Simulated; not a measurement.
In PBE+D3(BJ) in a plane-wave PAW code, Pd in the fcc (Cu type) structure (Fm-3m) relaxes to a = 3.889 Å. Pd has 12 nearest neighbours from 2.75 Å (cuboctahedral).

Electronic character: metallic (no gap).

Measured, for comparison: a (Å) 3.876 [static lattice; 0 K; as given in Daniel Mejia-Rodriguez, S. B. Trickey, Physical review. B. (2018), arXiv:1807.09216] against 3.889. The calculation is for a static lattice.

Symmetry was held in the PBE+D3(BJ) relaxation. The run is not spin-polarised. The pairwise dispersion correction was not fitted to metals. Scalar-relativistic: spin–orbit coupling is off unless named, which matters more the heavier the elements.

Potentials: the later of the program's two PAW sets.
